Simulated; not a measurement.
# Energy ranking of Cr3C structures

Computed with DFT PBE, scalar-relativistic, plane waves, PAW. All cells share a 420 eV cutoff and Γ-centred k meshes spaced at most 0.3 Å⁻¹ (0.19 for metals, 2π included).

Temperature and zero-point effects are left out. Larger cells and other orderings weren't all tried, so the list isn't exhaustive. For metals, differences of a few meV/atom aren't resolved. 

```json
{"#": "1", "started from": "database cell", "space group": "Pnma (No. 62)", "atoms": "16", "V (Å³/atom)": "9.7", "ΔE (meV/atom)": "0", "gap on mesh (eV)": "0.00"}
{"#": "2", "started from": "A15 type", "space group": "Pm-3n (No. 223)", "atoms": "8", "V (Å³/atom)": "9.6", "ΔE (meV/atom)": "512", "gap on mesh (eV)": "0.00"}
{"#": "3", "started from": "Na3As type", "space group": "P6_3/mmc (No. 194)", "atoms": "8", "V (Å³/atom)": "10.0", "ΔE (meV/atom)": "565", "gap on mesh (eV)": "0.00"}
{"#": "4", "started from": "Ni3Sn (D0_19) type", "space group": "P6_3/mmc (No. 194)", "atoms": "8", "V (Å³/atom)": "9.7", "ΔE (meV/atom)": "630", "gap on mesh (eV)": "0.00"}
```

The lowest structure: Space group Pnma (No. 62), orthorhombic, a = 5.188 Å, b = 6.653 Å, c = 4.514 Å. Cr on Wyckoff site d (8 atoms of the primitive cell) has 2 C at 2.04–2.06 Å and 1 C at 2.31 Å (next Cr at 2.46 Å); Cr on Wyckoff site c (4 atoms of the primitive cell) has 2 C at 2.02–2.05 Å; C is coordinated by 6 Cr at 2.02–2.06 Å and 2 Cr at 2.31 Å. Its energy against the elements is -0.08 eV/atom. Formation energies are uncorrected and refer to the lowest elemental structures computed at the same level.

```
Cr C
1.0
     5.18762    0.00000    0.00000
     0.00000    6.65330    0.00000
     0.00000    0.00000    4.51416
Cr C
12 4
Cartesian
  0.9162 3.7246 1.5432
  3.5100 6.2554 0.7139
  4.2714 0.3979 2.9710
  1.6776 2.9287 3.8003
  4.2714 2.9287 2.9710
  1.6776 0.3979 3.8003
  0.9162 6.2554 1.5432
  3.5100 3.7246 0.7139
  0.1540 4.9900 3.7998
  2.7478 4.9900 2.9714
  5.0336 1.6633 0.7143
  2.4398 1.6633 1.5427
  1.9355 4.9900 0.3045
  4.5293 4.9900 1.9526
  3.2522 1.6633 4.2097
  0.6584 1.6633 2.5616
```

The second: Space group Pm-3n (No. 223), cubic, a = 4.244 Å. Cr has 2 Cr at 2.12 Å, 4 C at 2.37 Å and 8 Cr at 2.60 Å; around C lie 12 Cr at 2.37 Å.

Timing: 8 of the runs behind this (inputs of 2 to 16 atoms) took 2.5 s to 4.9 min of wall time each (median 49 s), on 1 to 4 threads of Arm Neoverse V1 or Intel Xeon 6975P-C (Granite Rapids), where recorded. Launch command of the longest: `dft run input.yaml --threads 4 --pin off --max-ram 10240MiB --backend cpu --events-out ev --progress --plain --runs-dir out`. Some hosts were shared, so the times are rough. The program was a development build.
